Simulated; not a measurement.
# Be2H2 (singlet): BHLYP, wB97M-V, B2PLYP, RKS PBE0, RPA-PBE over a scan of the angle Be2–Be1–H3, 6-31G, part 2 of 3

Gaussian basis; 6-31G, all electrons in the functionals, frozen cores in the correlation of double hybrids and RPA. The steps go on from the part before.

## 12. wB97M-V, 119.9°

The input, in.yaml:

```yaml
crystal:
  periodic: [false, false, false]
  atoms:
    - {symbol: Be, position_ang: [-0.595037, 0.000000, 0.911231]}
    - {symbol: Be, position_ang: [0.459283, 0.000000, -0.911231]}
    - {symbol: H, position_ang: [0.079740, 0.000000, 2.077628]}
    - {symbol: H, position_ang: [1.134061, 0.000000, -2.077628]}
basis:
  gaussian: {orbitals: 6-31G}
hamiltonian: {xc: {name: wB97M-V}}
output: {orbitals: {seedname: orbitals}}
```

On the command line:

```sh
$ dft run in.yaml --threads 1 --pin off --events-out ev --progress --plain --max-ram 2393MiB
```

The log of the run, shortened:

```text
Functional definition: wB97M-V
  name "wB97M-V"
  cite "Mardirossian & Head-Gordon, J. Chem. Phys. 144, 214110 (2016) doi:10.1063/1.4952647"
  cite "Becke, J. Chem. Phys. 107, 8554 (1997) doi:10.1063/1.475007"
  cite "Vydrov & Van Voorhis, J. Chem. Phys. 133, 244103 (2010) doi:10.1063/1.3521275"
  # Of w^i u^j: cxij and so on, Table III.
[...]
  gx(w, u) = 1 - cx + cx01*u + cx10*w
[...]
314 factors; integrals over basis functions are off by at most 2.1e-4 eV
118 factors; integrals over basis functions are off by at most 2.0e-5 eV
[...]
mean field -831.44589236 eV, -30.5550729701 hartree, gradient 8.8e-5 eV, S^2 0.000000; 0 other end points of the search recorded, 0 dependent functions left out
reference -831.44592995 eV, -30.5550743514 hartree; 5, 5 occupied and 17, 17 virtual orbitals, 314 factors
Total energy: -831.44592995 eV, -30.5550743514 hartree
```

Run time: 0.84 s. Hardware: 1 thread of INTEL XEON PLATINUM 8581C at 2.10GHz, shared host.

## 13. wB97M-V, 143.8°

The input, in.yaml:

```yaml
crystal:
  periodic: [false, false, false]
  atoms:
    - {symbol: Be, position_ang: [-0.369170, 0.000000, 1.000636]}
    - {symbol: Be, position_ang: [0.284947, 0.000000, -1.000636]}
    - {symbol: H, position_ang: [0.049472, 0.000000, 2.281473]}
    - {symbol: H, position_ang: [0.703589, 0.000000, -2.281473]}
basis:
  gaussian: {orbitals: 6-31G}
hamiltonian: {xc: {name: wB97M-V}}
output: {forces: true, orbitals: {seedname: orbitals}}
```

Same command.

The log of the run, shortened:

```text
Functional definition: wB97M-V
  name "wB97M-V"
  cite "Mardirossian & Head-Gordon, J. Chem. Phys. 144, 214110 (2016) doi:10.1063/1.4952647"
  cite "Becke, J. Chem. Phys. 107, 8554 (1997) doi:10.1063/1.475007"
  cite "Vydrov & Van Voorhis, J. Chem. Phys. 133, 244103 (2010) doi:10.1063/1.3521275"
  # Of w^i u^j: cxij and so on, Table III.
[...]
  gx(w, u) = 1 - cx + cx01*u + cx10*w
[...]
Total energy: -831.87332285 eV, -30.5707807508 hartree
Atom 0 at    -0.369170     0.000000     1.000636 Å, force     1.042714     0.000000    -0.299480 eV/Å
Atom 1 at     0.284947     0.000000    -1.000636 Å, force    -0.565233     0.000000     0.033712 eV/Å
Atom 2 at     0.049472     0.000000     2.281473 Å, force    -0.548654    -0.000000     0.171698 eV/Å
Atom 3 at     0.703589     0.000000    -2.281473 Å, force     0.071173    -0.000000     0.094069 eV/Å
Dipole moment:    -0.214133    -0.000000     0.033255 e Å
```

Run time: 0.9 s. Hardware: 1 thread of INTEL XEON PLATINUM 8581C at 2.10GHz, shared host.

## 14. wB97M-V, 156.3°

The input, in.yaml:

```yaml
crystal:
  periodic: [false, false, false]
  atoms:
    - {symbol: Be, position_ang: [-0.354535, 0.000000, 1.030295]}
    - {symbol: Be, position_ang: [0.077822, 0.000000, -1.030295]}
    - {symbol: H, position_ang: [-0.077822, 0.000000, 2.349095]}
    - {symbol: H, position_ang: [0.354535, 0.000000, -2.349095]}
basis:
  gaussian: {orbitals: 6-31G}
hamiltonian: {xc: {name: wB97M-V}}
output: {forces: true, orbitals: {seedname: orbitals}}
```

The command is unchanged.

The log of the run, shortened:

```text
Functional definition: wB97M-V
  name "wB97M-V"
  cite "Mardirossian & Head-Gordon, J. Chem. Phys. 144, 214110 (2016) doi:10.1063/1.4952647"
  cite "Becke, J. Chem. Phys. 107, 8554 (1997) doi:10.1063/1.475007"
  cite "Vydrov & Van Voorhis, J. Chem. Phys. 133, 244103 (2010) doi:10.1063/1.3521275"
  # Of w^i u^j: cxij and so on, Table III.
[...]
  gx(w, u) = 1 - cx + cx01*u + cx10*w
[...]
Total energy: -832.01446261 eV, -30.5759675414 hartree
Atom 0 at    -0.354535     0.000000     1.030295 Å, force     0.729284     0.000000    -0.260575 eV/Å
Atom 1 at     0.077822     0.000000    -1.030295 Å, force    -0.388447    -0.000000     0.142425 eV/Å
Atom 2 at    -0.077822     0.000000     2.349095 Å, force    -0.387388    -0.000000     0.030377 eV/Å
Atom 3 at     0.354535     0.000000    -2.349095 Å, force     0.046552     0.000000     0.087773 eV/Å
Dipole moment:    -0.141663    -0.000000     0.013458 e Å
```

Wall time 0.93 s (1 thread of INTEL XEON PLATINUM 8581C at 2.10GHz, shared host).

## 15. wB97M-V, 180.0°

The input, in.yaml:

```yaml
crystal:
  periodic: [false, false, false]
  atoms:
    - {symbol: Be, position_ang: [0.000000, 0.000000, 1.052730]}
    - {symbol: Be, position_ang: [0.000000, 0.000000, -1.052730]}
    - {symbol: H, position_ang: [0.000000, 0.000000, 2.400248]}
    - {symbol: H, position_ang: [0.000000, 0.000000, -2.400248]}
basis:
  gaussian: {orbitals: 6-31G}
hamiltonian: {xc: {name: wB97M-V}}
output: {orbitals: {seedname: orbitals}}
```

The command is unchanged.

The log of the run, shortened:

```text
Functional definition: wB97M-V
  name "wB97M-V"
  cite "Mardirossian & Head-Gordon, J. Chem. Phys. 144, 214110 (2016) doi:10.1063/1.4952647"
  cite "Becke, J. Chem. Phys. 107, 8554 (1997) doi:10.1063/1.475007"
  cite "Vydrov & Van Voorhis, J. Chem. Phys. 133, 244103 (2010) doi:10.1063/1.3521275"
  # Of w^i u^j: cxij and so on, Table III.
[...]
  gx(w, u) = 1 - cx + cx01*u + cx10*w
[...]
314 factors; integrals over basis functions are off by at most 1.7e-4 eV
118 factors; integrals over basis functions are off by at most 4.0e-5 eV
[...]
mean field -832.12439001 eV, -30.5800072986 hartree, gradient 3.2e-5 eV, S^2 0.000000; 0 other end points of the search recorded, 0 dependent functions left out
reference -832.12442886 eV, -30.5800087266 hartree; 5, 5 occupied and 17, 17 virtual orbitals, 314 factors
Total energy: -832.12442886 eV, -30.5800087266 hartree
```

It took 0.75 s on 1 thread of INTEL XEON PLATINUM 8581C at 2.10GHz, shared host.

## 16. B2PLYP, 68.0°

The input, in.yaml:

```yaml
crystal:
  periodic: [false, false, false]
  atoms:
    - {symbol: Be, position_ang: [-0.985128, 0.000000, 0.588679]}
    - {symbol: Be, position_ang: [0.760378, 0.000000, -0.588679]}
    - {symbol: H, position_ang: [0.132015, 0.000000, 1.342202]}
    - {symbol: H, position_ang: [1.877521, 0.000000, -1.342202]}
basis:
  gaussian: {orbitals: 6-31G}
magnetization: {spin_polarized: true, initial_magnetization: 0}
hamiltonian: {xc: {name: B2PLYP}}
correlation: {electrons: outside_noble_gas}
```

Launched as before.

The log of the run, shortened:

```text
Functional definition: B2PLYP
  name "B2PLYP"
  cite "Grimme, J. Chem. Phys. 124, 034108 (2006) doi:10.1063/1.2148954"
  cite "Becke, Phys. Rev. A 38, 3098 (1988) doi:10.1103/PhysRevA.38.3098"
  cite "Lee, Yang & Parr, Phys. Rev. B 37, 785 (1988) doi:10.1103/PhysRevB.37.785"
[...]
314 factors; integrals over basis functions are off by at most 2.1e-4 eV
[...]
mean field -828.87829571 eV, -30.4607155333 hartree, gradient 2.4e-6 eV, S^2 0.580229; 6 other end points of the search recorded, 0 dependent functions left out
2 core orbitals not correlated: weight in the atoms' cores, before any rotation towards them, 1.000 or more for the frozen orbitals, at most 0.000 for the correlated occupied ones
reference -828.87842253 eV, -30.4607201940 hartree; 3, 3 occupied and 17, 17 virtual orbitals, 314 factors
second order -1.50246825 eV of doubles, -0.00000000 eV of singles
Total energy: -829.28408896 eV, -30.4756281603 hartree
```

Wall time 0.99 s (1 thread of INTEL XEON PLATINUM 8581C at 2.10GHz, shared host).

From the report: ⟨S²⟩ of the determinant 0.580 (pure singlet: 0.00). The determinant is far from a pure spin state, so its energy mixes those of several spin states (harmless only where they are near-degenerate, as at dissociation).

## 17. B2PLYP, 85.0°

The input, in.yaml:

```yaml
crystal:
  periodic: [false, false, false]
  atoms:
    - {symbol: Be, position_ang: [-0.876091, 0.000000, 0.711214]}
    - {symbol: Be, position_ang: [0.676217, 0.000000, -0.711214]}
    - {symbol: H, position_ang: [0.117403, 0.000000, 1.621584]}
    - {symbol: H, position_ang: [1.669711, 0.000000, -1.621584]}
basis:
  gaussian: {orbitals: 6-31G}
magnetization: {spin_polarized: true, initial_magnetization: 0}
hamiltonian: {xc: {name: B2PLYP}}
correlation: {electrons: outside_noble_gas}
```

Launched as before.

The log of the run, shortened:

```text
Functional definition: B2PLYP
  name "B2PLYP"
  cite "Grimme, J. Chem. Phys. 124, 034108 (2006) doi:10.1063/1.2148954"
  cite "Becke, Phys. Rev. A 38, 3098 (1988) doi:10.1103/PhysRevA.38.3098"
  cite "Lee, Yang & Parr, Phys. Rev. B 37, 785 (1988) doi:10.1103/PhysRevB.37.785"
[...]
314 factors; integrals over basis functions are off by at most 2.1e-4 eV
[...]
mean field -829.22400516 eV, -30.4734201216 hartree, gradient 3.0e-6 eV, S^2 0.094290; 5 other end points of the search recorded, 0 dependent functions left out
2 core orbitals not correlated: weight in the atoms' cores, before any rotation towards them, 1.000 or more for the frozen orbitals, at most 0.000 for the correlated occupied ones
reference -829.22413353 eV, -30.4734248387 hartree; 3, 3 occupied and 17, 17 virtual orbitals, 314 factors
second order -1.69345418 eV of doubles, -0.00000000 eV of singles
Total energy: -829.68136615 eV, -30.4902278279 hartree
```

It took 0.96 s on 1 thread of INTEL XEON PLATINUM 8581C at 2.10GHz, shared host.

From the report: ⟨S²⟩ of the determinant 0.094 (pure singlet: 0.00).

## 18. B2PLYP, 108.6°

The input, in.yaml:

```yaml
crystal:
  periodic: [false, false, false]
  atoms:
    - {symbol: Be, position_ang: [-0.693410, 0.000000, 0.854905]}
    - {symbol: Be, position_ang: [0.535213, 0.000000, -0.854905]}
    - {symbol: H, position_ang: [0.092923, 0.000000, 1.949202]}
    - {symbol: H, position_ang: [1.321545, 0.000000, -1.949202]}
basis:
  gaussian: {orbitals: 6-31G}
hamiltonian: {xc: {name: B2PLYP}}
correlation: {electrons: outside_noble_gas}
```

Same command.

The log of the run, shortened:

```text
Functional definition: B2PLYP
  name "B2PLYP"
  cite "Grimme, J. Chem. Phys. 124, 034108 (2006) doi:10.1063/1.2148954"
  cite "Becke, Phys. Rev. A 38, 3098 (1988) doi:10.1103/PhysRevA.38.3098"
  cite "Lee, Yang & Parr, Phys. Rev. B 37, 785 (1988) doi:10.1103/PhysRevB.37.785"
[...]
314 factors; integrals over basis functions are off by at most 2.1e-4 eV
[...]
mean field -829.97677037 eV, -30.5010837328 hartree, gradient 3.4e-6 eV, S^2 0.000000; 0 other end points of the search recorded, 0 dependent functions left out
2 core orbitals not correlated: weight in the atoms' cores, before any rotation towards them, 1.000 or more for the frozen orbitals, at most 0.000 for the correlated occupied ones
reference -829.97689905 eV, -30.5010884614 hartree; 3, 3 occupied and 17, 17 virtual orbitals, 314 factors
second order -1.70114851 eV of doubles, -0.00000000 eV of singles
Total energy: -830.43620914 eV, -30.5179677962 hartree
```

It took 0.3 s on 1 thread of INTEL XEON PLATINUM 8581C at 2.10GHz, shared host.

## 19. B2PLYP, 119.9°

The input, in.yaml:

```yaml
crystal:
  periodic: [false, false, false]
  atoms:
    - {symbol: Be, position_ang: [-0.595037, 0.000000, 0.911231]}
    - {symbol: Be, position_ang: [0.459283, 0.000000, -0.911231]}
    - {symbol: H, position_ang: [0.079740, 0.000000, 2.077628]}
    - {symbol: H, position_ang: [1.134061, 0.000000, -2.077628]}
basis:
  gaussian: {orbitals: 6-31G}
hamiltonian: {xc: {name: B2PLYP}}
correlation: {electrons: outside_noble_gas}
```

Same command.

The log of the run, shortened:

```text
Functional definition: B2PLYP
  name "B2PLYP"
  cite "Grimme, J. Chem. Phys. 124, 034108 (2006) doi:10.1063/1.2148954"
  cite "Becke, Phys. Rev. A 38, 3098 (1988) doi:10.1103/PhysRevA.38.3098"
  cite "Lee, Yang & Parr, Phys. Rev. B 37, 785 (1988) doi:10.1103/PhysRevB.37.785"
[...]
314 factors; integrals over basis functions are off by at most 2.1e-4 eV
[...]
mean field -830.27307839 eV, -30.5119728514 hartree, gradient 3.1e-6 eV, S^2 0.000000; 0 other end points of the search recorded, 0 dependent functions left out
2 core orbitals not correlated: weight in the atoms' cores, before any rotation towards them, 1.000 or more for the frozen orbitals, at most 0.000 for the correlated occupied ones
reference -830.27320584 eV, -30.5119775351 hartree; 3, 3 occupied and 17, 17 virtual orbitals, 314 factors
second order -1.68519410 eV of doubles, -0.00000000 eV of singles
Total energy: -830.72820824 eV, -30.5286985651 hartree
```

Wall time 0.27 s (1 thread of INTEL XEON PLATINUM 8581C at 2.10GHz, shared host).

## 20. B2PLYP, 143.8°

The input, in.yaml:

```yaml
crystal:
  periodic: [false, false, false]
  atoms:
    - {symbol: Be, position_ang: [-0.369170, 0.000000, 1.000636]}
    - {symbol: Be, position_ang: [0.284947, 0.000000, -1.000636]}
    - {symbol: H, position_ang: [0.049472, 0.000000, 2.281473]}
    - {symbol: H, position_ang: [0.703589, 0.000000, -2.281473]}
basis:
  gaussian: {orbitals: 6-31G}
hamiltonian: {xc: {name: B2PLYP}}
correlation: {electrons: outside_noble_gas}
```

The command is unchanged.

The log of the run, shortened:

```text
Functional definition: B2PLYP
  name "B2PLYP"
  cite "Grimme, J. Chem. Phys. 124, 034108 (2006) doi:10.1063/1.2148954"
  cite "Becke, Phys. Rev. A 38, 3098 (1988) doi:10.1103/PhysRevA.38.3098"
  cite "Lee, Yang & Parr, Phys. Rev. B 37, 785 (1988) doi:10.1103/PhysRevB.37.785"
[...]
314 factors; integrals over basis functions are off by at most 2.0e-4 eV
[...]
mean field -830.73157156 eV, -30.5288221648 hartree, gradient 3.7e-6 eV, S^2 0.000000; 0 other end points of the search recorded, 0 dependent functions left out
2 core orbitals not correlated: weight in the atoms' cores, before any rotation towards them, 1.000 or more for the frozen orbitals, at most 0.000 for the correlated occupied ones
reference -830.73169964 eV, -30.5288268718 hartree; 3, 3 occupied and 17, 17 virtual orbitals, 314 factors
second order -1.64572108 eV of doubles, -0.00000000 eV of singles
Total energy: -831.17604434 eV, -30.5451562380 hartree
```

Run time: 0.3 s. Hardware: 1 thread of INTEL XEON PLATINUM 8581C at 2.10GHz, shared host.

## 21. B2PLYP, 156.3°

The input, in.yaml:

```yaml
crystal:
  periodic: [false, false, false]
  atoms:
    - {symbol: Be, position_ang: [-0.354535, 0.000000, 1.030295]}
    - {symbol: Be, position_ang: [0.077822, 0.000000, -1.030295]}
    - {symbol: H, position_ang: [-0.077822, 0.000000, 2.349095]}
    - {symbol: H, position_ang: [0.354535, 0.000000, -2.349095]}
basis:
  gaussian: {orbitals: 6-31G}
hamiltonian: {xc: {name: B2PLYP}}
correlation: {electrons: outside_noble_gas}
```

Launched as before.

The log of the run, shortened:

```text
Functional definition: B2PLYP
  name "B2PLYP"
  cite "Grimme, J. Chem. Phys. 124, 034108 (2006) doi:10.1063/1.2148954"
  cite "Becke, Phys. Rev. A 38, 3098 (1988) doi:10.1103/PhysRevA.38.3098"
  cite "Lee, Yang & Parr, Phys. Rev. B 37, 785 (1988) doi:10.1103/PhysRevB.37.785"
[...]
314 factors; integrals over basis functions are off by at most 1.8e-4 eV
[...]
mean field -830.88216610 eV, -30.5343564120 hartree, gradient 2.1e-6 eV, S^2 0.000000; 0 other end points of the search recorded, 0 dependent functions left out
2 core orbitals not correlated: weight in the atoms' cores, before any rotation towards them, 1.000 or more for the frozen orbitals, at most 0.000 for the correlated occupied ones
reference -830.88229582 eV, -30.5343611790 hartree; 3, 3 occupied and 17, 17 virtual orbitals, 314 factors
second order -1.62249168 eV of doubles, -0.00000000 eV of singles
Total energy: -831.32036857 eV, -30.5504600557 hartree
```

Run time: 0.3 s. Hardware: 1 thread of INTEL XEON PLATINUM 8581C at 2.10GHz, shared host.

[end of part 2 of 3]

Hardware used for the timed runs behind this: one thread of Intel Xeon Platinum 8581C. The machines were shared with other jobs. The program was a development build.
